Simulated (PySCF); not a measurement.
PySCF input (MN15/def2-TZVPD):

```python
from pyscf import gto, scf, dft

mol = gto.M(
    atom='''
    C     0.00176673    0.00714570    0.88419070
    C     0.04670761   -0.65758549   -0.40958024
    C     0.05610059    0.65012942   -0.42016747
    H    -0.79093572    0.01888418    1.63082063
    H     0.07046944   -1.57805318   -0.96603229
    H     0.09301667    1.56103119   -0.99144626
    ''',
    basis='def2-tzvpd',
    charge=0,
    spin=1,
    verbose=4,
)

mf = dft.UKS(mol, xc='mn15').density_fit(auxbasis='def2-universal-jkfit')
mf.grids.level = 4
mf.conv_tol = 1e-9
mf.max_cycle = 100
mf.max_memory = 1500
mf.kernel()
if not mf.converged:
    mf = mf.newton()
    mf.kernel(mf.make_rdm1())
for _ in range(2):
    mo, _, stable, _ = mf.stability(return_status=True)
    if stable:
        break
    mf.kernel(mf.make_rdm1(mo, mf.mo_occ))
mf.analyze()
```

Output:

```
PySCF version 2.14.0

[INPUT] verbose = 4
[INPUT] num. atoms = 6
[INPUT] num. electrons = 21
[INPUT] charge = 0
[INPUT] spin (= nelec alpha-beta = 2S) = 1
[INPUT] symmetry False subgroup None
[INPUT] Mole.unit = angstrom
[INPUT] Symbol           X                Y                Z      unit          X                Y                Z       unit  Magmom
[INPUT]  1 C      0.001766730000   0.007145700000   0.884190700000 AA    0.003338635836   0.013503415968   1.670878264887 Bohr   0.0
[INPUT]  2 C      0.046707610000  -0.657585490000  -0.409580240000 AA    0.088264590833  -1.242656479588  -0.773994479634 Bohr   0.0
[INPUT]  3 C      0.056100590000   0.650129420000  -0.420167470000 AA    0.106014750527   1.228566549322  -0.794001444751 Bohr   0.0
[INPUT]  4 H     -0.790935720000   0.018884180000   1.630820630000 AA   -1.494651892936   0.035685928287   3.081804348991 Bohr   0.0
[INPUT]  5 H      0.070469440000  -1.578053180000  -0.966032290000 AA    0.133167941751  -2.982088320199  -1.825536455586 Bohr   0.0
[INPUT]  6 H      0.093016670000   1.561031190000  -0.991446260000 AA    0.175776031319   2.949921421004  -1.873561898624 Bohr   0.0

nuclear repulsion = 58.1949027917621
number of shells = 54
number of NR pGTOs = 189
number of NR cGTOs = 138
basis = def2-tzvpd
ecp = {}

******** <class 'pyscf.df.df_jk.DFUKS'> ********
method = DFUKS
initial guess = minao
damping factor = 0
level_shift factor = 0
DIIS = <class 'pyscf.scf.diis.CDIIS'>
diis_start_cycle = 1
diis_space = 8
diis_damp = 0
SCF conv_tol = 1e-09
SCF conv_tol_grad = None
SCF max_cycles = 100
direct_scf = False
number electrons alpha = 11  beta = 10
XC library pyscf.dft.libxc version 7.1.2
    S. Lehtola, C. Steigemann, M. J. T. Oliveira, and M. A. L. Marques,  SoftwareX 7, 1–5 (2018)
XC functionals = mn15
    H. S. Yu, X. He, S. L. Li, and D. G. Truhlar,  Chem. Sci. 7, 5032–5051 (2016)
    H. S. Yu, X. He, S. L. Li, and D. G. Truhlar,  Chem. Sci. 7, 5032–5051 (2016)
radial grids:
    Treutler-Ahlrichs [JCP 102, 346 (1995); DOI:10.1063/1.469408] (M4) radial grids

becke partition: Becke, JCP 88, 2547 (1988); DOI:10.1063/1.454033
pruning grids: <function nwchem_prune>
grids dens level: 4
symmetrized grids: False
atomic radii adjust function: <function treutler_atomic_radii_adjust>
small_rho_cutoff = 0
Set gradient conv threshold to 3.16228e-05
tot grids = 132952
******** <class 'pyscf.df.df.DF'> ********
auxbasis = def2-universal-jkfit
init E= -116.357583356934
  alpha nocc = 11  HOMO = -0.132566040778407  LUMO = -0.0520480792013558
  beta  nocc = 10  HOMO = -0.336791210656173  LUMO = -0.132566040778418

[...]
  beta  nocc = 10  HOMO = -0.348094835655889  LUMO = -0.00123391260629143
  HOMO = -0.193582598357  LUMO = -0.00123391260629  gap/eV = 5.23407
Extra cycle  E= -115.845677576911  delta_E= -6.87e-11  |g|= 3.46e-06  |ddm|= 4.85e-05
converged SCF energy = -115.845677576911  <S^2> = 0.75372471  2S+1 = 2.0037213
uhf_internal: lowest eigs of H = [0.13523367 0.32143633 0.3525507 ]
<class 'pyscf.df.df_jk.DFUKS'> wavefunction is stable in the internal stability analysis
**** SCF Summaries ****
Total Energy =                        -115.845677576911029
Nuclear Repulsion Energy =              58.194902791762146
One-electron Energy =                 -269.610931889165613
Two-electron Energy =                   95.570351520492437
Two-electron Coulomb Energy =          112.714487818881196
DFT Exchange-Correlation Energy =      -17.144136298388752
HOMO-LUMO gap [eV] =                     5.234074338415559
**** MO energy ****
                             alpha | beta                alpha | beta
MO #1   energy= -10.0767441718616  | -10.0761499343943  occ= 1 | 1
MO #2   energy= -10.0753699093522  | -10.0748580812017  occ= 1 | 1
MO #3   energy= -10.0590035052705  | -10.0524761326341  occ= 1 | 1
MO #4   energy= -0.937668453503949 | -0.926120081990835 occ= 1 | 1
MO #5   energy= -0.63196821389589  | -0.618273739907328 occ= 1 | 1
MO #6   energy= -0.622466413744503 | -0.613241807646922 occ= 1 | 1
MO #7   energy= -0.555303277319137 | -0.542944437141344 occ= 1 | 1
MO #8   energy= -0.438789234781339 | -0.411680234286919 occ= 1 | 1
MO #9   energy= -0.382931448221177 | -0.364415402426119 occ= 1 | 1
MO #10  energy= -0.361088342909579 | -0.348094835655889 occ= 1 | 1
MO #11  energy= -0.193582598357491 | -0.00123391260629143 occ= 1 | 0
MO #12  energy= 0.00883792573746334 | 0.0177843544545817 occ= 0 | 0
MO #13  energy= 0.0647287450724574 | 0.0690688096361356 occ= 0 | 0
MO #14  energy= 0.0790295247817164 | 0.0802984093248794 occ= 0 | 0
MO #15  energy= 0.0801667782006554 | 0.0881225914936621 occ= 0 | 0
MO #16  energy= 0.13150298884304   | 0.133194086451542  occ= 0 | 0
MO #17  energy= 0.143609071360456  | 0.160795820772672  occ= 0 | 0
MO #18  energy= 0.163767402260003  | 0.166351288297377  occ= 0 | 0
MO #19  energy= 0.169817592552953  | 0.174857104364123  occ= 0 | 0
MO #20  energy= 0.176247464772133  | 0.180351105981701  occ= 0 | 0
MO #21  energy= 0.200880564416808  | 0.221606982896653  occ= 0 | 0
MO #22  energy= 0.220527376036076  | 0.225039451866404  occ= 0 | 0
MO #23  energy= 0.229672546730741  | 0.238000270574813  occ= 0 | 0
MO #24  energy= 0.241207152295558  | 0.248696777379394  occ= 0 | 0
MO #25  energy= 0.2451285193844    | 0.249876692088737  occ= 0 | 0
MO #26  energy= 0.273673059449834  | 0.285174554569616  occ= 0 | 0
MO #27  energy= 0.274801092635668  | 0.285772206775331  occ= 0 | 0
MO #28  energy= 0.291279992551416  | 0.293419545593412  occ= 0 | 0
MO #29  energy= 0.298844055699508  | 0.306172680593699  occ= 0 | 0
MO #30  energy= 0.304439246816972  | 0.307268833981281  occ= 0 | 0
MO #31  energy= 0.312295886185268  | 0.317183865913089  occ= 0 | 0
MO #32  energy= 0.317274296729339  | 0.321219361493303  occ= 0 | 0
MO #33  energy= 0.31854911602674   | 0.327558635845665  occ= 0 | 0
MO #34  energy= 0.365215415482734  | 0.366119330480008  occ= 0 | 0
MO #35  energy= 0.375606007444102  | 0.387088888676476  occ= 0 | 0
MO #36  energy= 0.389645805970325  | 0.398030846120433  occ= 0 | 0
MO #37  energy= 0.401392222855506  | 0.399910294388005  occ= 0 | 0
MO #38  energy= 0.420631576881489  | 0.429878115640538  occ= 0 | 0
MO #39  energy= 0.421815185572646  | 0.432803000146375  occ= 0 | 0
MO #40  energy= 0.448703013989856  | 0.448020140639528  occ= 0 | 0
MO #41  energy= 0.449151897083918  | 0.453284717499479  occ= 0 | 0
MO #42  energy= 0.457201223615751  | 0.463385302041736  occ= 0 | 0
MO #43  energy= 0.486909183319899  | 0.496066587831091  occ= 0 | 0
MO #44  energy= 0.489691062769861  | 0.499134869023695  occ= 0 | 0
MO #45  energy= 0.514393449852275  | 0.517165640062113  occ= 0 | 0
MO #46  energy= 0.546344913351007  | 0.551926828469651  occ= 0 | 0
MO #47  energy= 0.562796537266343  | 0.563076589166852  occ= 0 | 0
MO #48  energy= 0.577955222171036  | 0.583976033070015  occ= 0 | 0
MO #49  energy= 0.593533542302797  | 0.605971331673974  occ= 0 | 0
MO #50  energy= 0.604946131057126  | 0.608288465977603  occ= 0 | 0
MO #51  energy= 0.635478867537324  | 0.64002617647244   occ= 0 | 0
MO #52  energy= 0.639636965057377  | 0.640161633831302  occ= 0 | 0
MO #53  energy= 0.641439456854804  | 0.655940417723855  occ= 0 | 0
MO #54  energy= 0.687387035942596  | 0.689301291368363  occ= 0 | 0
MO #55  energy= 0.723057896115478  | 0.73200478070644   occ= 0 | 0
MO #56  energy= 0.732088450325858  | 0.732826115101644  occ= 0 | 0
MO #57  energy= 0.7350860349294    | 0.73452213953967   occ= 0 | 0
MO #58  energy= 0.763507327212103  | 0.766042614500479  occ= 0 | 0
MO #59  energy= 0.786416639766756  | 0.7845269024477    occ= 0 | 0
MO #60  energy= 0.835906363854452  | 0.831462592879497  occ= 0 | 0
MO #61  energy= 0.872312371079872  | 0.877251309981116  occ= 0 | 0
MO #62  energy= 0.894499874096113  | 0.910124035951437  occ= 0 | 0
MO #63  energy= 0.917472641319904  | 0.935222031517995  occ= 0 | 0
MO #64  energy= 0.960917769721451  | 0.968457384295494  occ= 0 | 0
MO #65  energy= 1.07293101621933   | 1.09061899944755   occ= 0 | 0
MO #66  energy= 1.1157819874105    | 1.11658262106641   occ= 0 | 0
MO #67  energy= 1.14795759684555   | 1.16539015923359   occ= 0 | 0
MO #68  energy= 1.1702414079151    | 1.18060755673454   occ= 0 | 0
MO #69  energy= 1.21450862335966   | 1.22881968589083   occ= 0 | 0
MO #70  energy= 1.2260100003142    | 1.26048057811191   occ= 0 | 0
MO #71  energy= 1.26571806960297   | 1.28535825333439   occ= 0 | 0
MO #72  energy= 1.31088215449143   | 1.3230672832609    occ= 0 | 0
MO #73  energy= 1.3620076020082    | 1.37436793473549   occ= 0 | 0
MO #74  energy= 1.4158745763226    | 1.4184989828939    occ= 0 | 0
MO #75  energy= 1.50764495368266   | 1.50704266705534   occ= 0 | 0
MO #76  energy= 1.56359383203372   | 1.60391705440126   occ= 0 | 0
MO #77  energy= 1.73667757672474   | 1.75947595658523   occ= 0 | 0
MO #78  energy= 1.77994773543942   | 1.78623656786305   occ= 0 | 0
MO #79  energy= 1.79128771076956   | 1.80797128098583   occ= 0 | 0
MO #80  energy= 1.79454962525224   | 1.81351621189259   occ= 0 | 0
MO #81  energy= 1.81264310678863   | 1.83506607892871   occ= 0 | 0
MO #82  energy= 1.8445663615502    | 1.87243473155315   occ= 0 | 0
MO #83  energy= 1.8949087652306    | 1.89106990584674   occ= 0 | 0
MO #84  energy= 1.92100554153104   | 1.93276844136411   occ= 0 | 0
MO #85  energy= 2.00520147685527   | 2.01025791831673   occ= 0 | 0
MO #86  energy= 2.0077866427952    | 2.01686866551201   occ= 0 | 0
MO #87  energy= 2.04352059206781   | 2.04017201513741   occ= 0 | 0
MO #88  energy= 2.13891546288246   | 2.14651431176129   occ= 0 | 0
MO #89  energy= 2.18749998188553   | 2.1870972921364    occ= 0 | 0
MO #90  energy= 2.22515617994922   | 2.23767993957255   occ= 0 | 0
MO #91  energy= 2.28447089169215   | 2.28711820298486   occ= 0 | 0
MO #92  energy= 2.29685606389246   | 2.2906143837997    occ= 0 | 0
MO #93  energy= 2.34809400010084   | 2.33508132996791   occ= 0 | 0
MO #94  energy= 2.43867942781046   | 2.4517913149681    occ= 0 | 0
MO #95  energy= 2.50738389069571   | 2.53305279568299   occ= 0 | 0
MO #96  energy= 2.53314984079212   | 2.54589423926308   occ= 0 | 0
MO #97  energy= 2.60778117224195   | 2.60591869487758   occ= 0 | 0
MO #98  energy= 2.62099651568181   | 2.62900478805584   occ= 0 | 0
MO #99  energy= 2.65150177644442   | 2.65108105797862   occ= 0 | 0
MO #100 energy= 2.65670411886756   | 2.67936810919041   occ= 0 | 0
MO #101 energy= 2.69959656838783   | 2.7020256773774    occ= 0 | 0
MO #102 energy= 2.71813389629882   | 2.71491693564993   occ= 0 | 0
MO #103 energy= 2.77834336725367   | 2.7789525006       occ= 0 | 0
MO #104 energy= 2.8404994820758    | 2.84690524234649   occ= 0 | 0
[...]
```
